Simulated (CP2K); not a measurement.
# SCl2O2 (SMILES O=S(=O)(Cl)Cl) at B3LYP/cc-pVDZ

Aim: the vertical ionisation energy of SCl2O2 at B3LYP/cc-pVDZ, from 2 runs. 

The calculation is run with CP2K 2026.2.

3 further runs of the same task are left out: 3 that didn't finish.

**What was measured.**

From NIST CCCBDB, for the gas: dipole moment 1.81 D.

The results are compared with them further down.

## 1. The system as given

The species is SCl2O2 (5 atoms), meant as a singlet with charge 0. SMILES: `O=S(=O)(Cl)Cl`. The shape is that of a PBE0-D4/def2-TZVP optimisation.

Bond lengths: O1–S2 1.415 Å, S2–O3 1.416 Å, S2–Cl4 2.013 Å, S2–Cl5 2.013 Å. Angles: O1–S2–O3 123.0°, O1–S2–Cl4 107.8°, O1–S2–Cl5 107.8°, O3–S2–Cl4 107.8°, O3–S2–Cl5 107.8°, Cl4–S2–Cl5 100.5°.

## 2. A single-point energy at B3LYP/cc-pVDZ

molecule.xyz

```xyz
5

O      0.866100     0.300300    -1.246600
S     -0.068500     0.126800    -0.197800
O     -1.381700     0.653700    -0.241000
Cl    -0.209600    -1.845200     0.179900
Cl     0.793700     0.764400     1.505600
```

calc.inp

```
&GLOBAL
  PROJECT_NAME calc
  RUN_TYPE ENERGY
  PRINT_LEVEL MEDIUM
&END GLOBAL

&FORCE_EVAL
  METHOD Quickstep
  &DFT
    BASIS_SET_FILE_NAME ./cc_pvdz.basis
    POTENTIAL_FILE_NAME POTENTIAL
    CHARGE 0
    MULTIPLICITY 1
    &QS
      METHOD GAPW
      EPS_DEFAULT 1.0E-10
    &END QS
    ! real-space grids
    &MGRID
      CUTOFF 280
      REL_CUTOFF 50
      NGRIDS 4
    &END MGRID
    &POISSON
      PERIODIC NONE
      POISSON_SOLVER MULTIPOLE
    &END POISSON
    ! self-consistent field
    &SCF
      SCF_GUESS ATOMIC
      EPS_SCF 1.0E-07
      MAX_SCF 150
      ADDED_MOS 10
      &DIAGONALIZATION
        ALGORITHM STANDARD
      &END DIAGONALIZATION
      &MIXING
        METHOD DIRECT_P_MIXING
        ALPHA 0.4
      &END MIXING
    &END SCF
    &XC
      &XC_FUNCTIONAL
        &HYB_GGA_XC_B3LYP
        &END HYB_GGA_XC_B3LYP
      &END XC_FUNCTIONAL
      &HF
        FRACTION 0.2
        &SCREENING
          EPS_SCHWARZ 1.0E-10
          SCREEN_ON_INITIAL_P F
        &END SCREENING
        &INTERACTION_POTENTIAL
          POTENTIAL_TYPE COULOMB
        &END INTERACTION_POTENTIAL
        &MEMORY
          MAX_MEMORY 1050
        &END MEMORY
      &END HF
    &END XC
    ! extra output
    &PRINT
      &MOMENTS
        PERIODIC F
        REFERENCE COM
        MAX_MOMENT 1
      &END MOMENTS
      &MO ON
        ENERGIES T
        OCCUPATION_NUMBERS T
        NDIGITS 6
        &EACH
          QS_SCF 0
        &END EACH
        ADD_LAST NUMERIC
      &END MO
      &LOWDIN ON
      &END LOWDIN
      &HIRSHFELD OFF
      &END HIRSHFELD
    &END PRINT
  &END DFT
  ! atoms, cell and kinds
  &SUBSYS
    ! box in angstrom
    &CELL
      ABC [angstrom] 9.2 9.6 9.8
      PERIODIC NONE
    &END CELL
    &TOPOLOGY
      COORD_FILE_NAME molecule.xyz
      COORD_FILE_FORMAT XYZ
      &CENTER_COORDINATES
      &END CENTER_COORDINATES
    &END TOPOLOGY
    &KIND O
      BASIS_SET cc-pVDZ
      POTENTIAL ALL
      LEBEDEV_GRID 194
      RADIAL_GRID 100
    &END KIND
    &KIND S
      BASIS_SET cc-pVDZ
      POTENTIAL ALL
      LEBEDEV_GRID 194
      RADIAL_GRID 100
    &END KIND
    &KIND Cl
      BASIS_SET cc-pVDZ
      POTENTIAL ALL
      LEBEDEV_GRID 194
      RADIAL_GRID 100
    &END KIND
  &END SUBSYS
&END FORCE_EVAL
```

Started as:

```
$ OMP_NUM_THREADS=1 cp2k.psmp -i calc.inp -o calc.out
```

Log:

```text
CP2K| version string:                                       CP2K version 2026.2
[...]
 GLOBAL| Method name                                                        CP2K
[...]
 GLOBAL| Run type                                                         ENERGY
[...]
 DFT| Spin restricted Kohn-Sham (RKS) calculation                            RKS
 DFT| Multiplicity                                                             1
[...]
 DFT| Charge                                                                   0
[...]
 FUNCTIONAL| HYB_GGA_XC_B3LYP:
[...]
 QS| Method:                                                                GAPW
[...]
 QS| Density cutoff [a.u.]:                                                140.0
[...]
 QS| Relative density cutoff [a.u.]:                                        25.0
[...]
                             - Atoms:                                          5
[...]
                             - Spherical basis functions:                     82
[...]
 Number of electrons:                                                         66
[...]
     1 P_Mix/Diag. 0.40E+00   14.6     0.72098463     -1470.3758169284 -1.47E+03
[...]
    18 DIIS/Diag.  0.80E-07    1.2     0.00000009     -1468.9975074010  1.14E-12
  *** SCF run converged in    18 steps ***
[...]
  Overlap energy of the core charge distribution:               0.00000393703973
  Self energy of the core charge distribution:               -715.44858537799564
  Core Hamiltonian energy:                                   -771.84141663006244
  Hartree energy:                                             118.64195634237775
  Exchange-correlation energy:                                -16.52648956807139
  Hartree-Fock Exchange energy:                               -19.33761376713003
[...]
                     Mulliken Population Analysis
 #  Atom  Element  Kind  Atomic population                           Net charge
       1     O        1          8.318690                             -0.318690
       2     S        2         15.228732                              0.771268
       3     O        1          8.318248                             -0.318248
       4     Cl       3         17.066680                             -0.066680
       5     Cl       3         17.067650                             -0.067650
 # Total charge                             66.000000                 -0.000000
[...]
  Dipole moment [Debye]
    X=  0.3986490E+00 Y= -0.7598371E+00 Z=  0.1160991E+01  Total=      1.4436669
 ENERGY| Total FORCE_EVAL ( QS ) energy [hartree]          -1468.997507400955783
[...]
```

Wall time 37 s (1 thread of Arm Neoverse V1, shared host); peak memory 0.54 GiB.

## 3. The doublet cation, same level

mol.inp

```
&GLOBAL
 PROJECT_NAME mol
 RUN_TYPE ENERGY
 PRINT_LEVEL MEDIUM
&END GLOBAL
&FORCE_EVAL
 METHOD QS
 &DFT
  BASIS_SET_FILE_NAME ./cc_pvdz.basis
  POTENTIAL_FILE_NAME POTENTIAL
  CHARGE 1
  MULTIPLICITY 2
  UNRESTRICTED_KOHN_SHAM T
  &QS
   METHOD GAPW
   EPS_DEFAULT 1.0E-10
  &END QS
  &MGRID
   CUTOFF 280
   REL_CUTOFF 50
   NGRIDS 4
  &END MGRID
  &POISSON
   PERIODIC NONE
   POISSON_SOLVER MULTIPOLE
  &END POISSON
  &SCF
   SCF_GUESS ATOMIC
   EPS_SCF 1.0E-06
   MAX_SCF 40
   &OT ON
    MINIMIZER DIIS
    PRECONDITIONER FULL_ALL
   &END OT
   &OUTER_SCF
    EPS_SCF 1.0E-06
    MAX_SCF 10
   &END OUTER_SCF
  &END SCF
  &XC
   &XC_FUNCTIONAL
    &HYB_GGA_XC_B3LYP
    &END HYB_GGA_XC_B3LYP
   &END XC_FUNCTIONAL
   &HF
    FRACTION 0.2
    &SCREENING
     EPS_SCHWARZ 1.0E-10
     SCREEN_ON_INITIAL_P F
    &END SCREENING
    &INTERACTION_POTENTIAL
     POTENTIAL_TYPE COULOMB
    &END INTERACTION_POTENTIAL
    &MEMORY
     MAX_MEMORY 1050
    &END MEMORY
   &END HF
  &END XC
  &PRINT
   &MOMENTS
    PERIODIC F
    REFERENCE COM
    MAX_MOMENT 1
   &END MOMENTS
   &MO_CUBES
    NLUMO 3
    NHOMO -1
    WRITE_CUBE F
   &END MO_CUBES
   &LOWDIN ON
   &END LOWDIN
   &HIRSHFELD OFF
   &END HIRSHFELD
   &MO_MOLDEN ON
    NDIGITS 8
    NLUMO 3
   &END MO_MOLDEN
  &END PRINT
 &END DFT
 &SUBSYS
  &CELL
   ABC [angstrom] 9.2 9.6 9.8
   PERIODIC NONE
  &END CELL
  &COORD
   O      0.866100     0.300300    -1.246600
   S     -0.068500     0.126800    -0.197800
   O     -1.381700     0.653700    -0.241000
   Cl    -0.209600    -1.845200     0.179900
   Cl     0.793700     0.764400     1.505600
  &END COORD
  &TOPOLOGY
   &CENTER_COORDINATES
   &END CENTER_COORDINATES
  &END TOPOLOGY
  &KIND O
   BASIS_SET cc-pVDZ
   POTENTIAL ALL
   LEBEDEV_GRID 194
   RADIAL_GRID 100
  &END KIND
  &KIND S
   BASIS_SET cc-pVDZ
   POTENTIAL ALL
   LEBEDEV_GRID 194
   RADIAL_GRID 100
  &END KIND
  &KIND Cl
   BASIS_SET cc-pVDZ
   POTENTIAL ALL
   LEBEDEV_GRID 194
   RADIAL_GRID 100
  &END KIND
 &END SUBSYS
&END FORCE_EVAL
```

Started as:

```
$ OMP_NUM_THREADS=1 cp2k.psmp -i mol.inp -o mol.out
```

Log:

```text
CP2K| version string:                                       CP2K version 2026.2
[...]
 GLOBAL| Method name                                                        CP2K
[...]
 GLOBAL| Run type                                                         ENERGY
[...]
 DFT| Spin unrestricted (spin-polarized) Kohn-Sham calculation               UKS
 DFT| Multiplicity                                                             2
[...]
 DFT| Charge                                                                   1
[...]
 FUNCTIONAL| HYB_GGA_XC_B3LYP:
[...]
 QS| Method:                                                                GAPW
[...]
 QS| Density cutoff [a.u.]:                                                140.0
[...]
 QS| Relative density cutoff [a.u.]:                                        25.0
[...]
                             - Atoms:                                          5
[...]
                             - Spherical basis functions:                     82
[...]
 Number of electrons:                                                         33
[...]
     1 OT DIIS     0.15E+00   15.5     0.29232751     -1378.1372813817 -1.38E+03
[...]
    36 OT DIIS     0.15E+00    2.2     0.00000073     -1468.5633139840 -3.99E-09
  *** SCF run converged in    36 steps ***
[...]
  Overlap energy of the core charge distribution:               0.00000393703973
  Self energy of the core charge distribution:               -715.44858537799564
  Core Hamiltonian energy:                                   -772.31006523660221
  Hartree energy:                                             119.09557984185712
  Exchange-correlation energy:                                -16.19649758656769
  Hartree-Fock Exchange energy:                               -19.24464832492111
[...]
                     Mulliken Population Analysis
 #  Atom  Element  Kind  Atomic population (alpha,beta) Net charge  Spin moment
       1     O        1         4.230170     3.880146    -0.110316     0.350023
       2     S        2         7.557523     7.673537     0.768940    -0.116013
       3     O        1         4.231120     3.879092    -0.110212     0.352029
       4     Cl       3         8.491518     8.280851     0.227631     0.210666
       5     Cl       3         8.489669     8.286374     0.223957     0.203295
 # Total charge and spin       33.000000    32.000000     1.000000     1.000000
[...]
  Dipole moment [Debye]
    X=  0.3188032E+00 Y= -0.6480640E+00 Z=  0.9512792E+00  Total=      1.1943846
[...]
 HOMO - LUMO gap [eV] :    1.306128
 ENERGY| Total FORCE_EVAL ( QS ) energy [hartree]          -1468.563313983978333
[...]
```

Wall time 3 min (1 thread of Arm Neoverse V1, shared host); peak memory 0.65 GiB.

## 4. What came out

At B3LYP/cc-pVDZ:

| quantity | value |
| --- | --- |
| singlet SCl2O2: total energy | -1468.99751 Eh |
| singlet SCl2O2: dipole moment | 1.44 D |
| singlet SCl2O2: HOMO energy | -9.31 eV |
| singlet SCl2O2: LUMO energy | -3.07 eV |
| singlet SCl2O2: HOMO–LUMO gap | 6.24 eV |
| doublet cation: total energy | -1468.56331 Eh |
| doublet cation: HOMO energy (highest over α and β) | -15.62 eV |
| doublet cation: LUMO energy (lowest over α and β) | -14.32 eV |
| doublet cation: ⟨S²⟩ | 0.759 |
| vertical ionisation energy (to the doublet cation) | 11.815 eV |

In words: The vertical ionisation energy comes to 11.82 eV (272 kcal/mol). The negative HOMO energy of the first species, 9.31 eV, lies 2.51 eV below that difference. At B3LYP/cc-pVDZ: Experiment gives 1.81 D for the dipole moment (NIST CCCBDB), so the computed value is 0.37 D (20 %) too low.
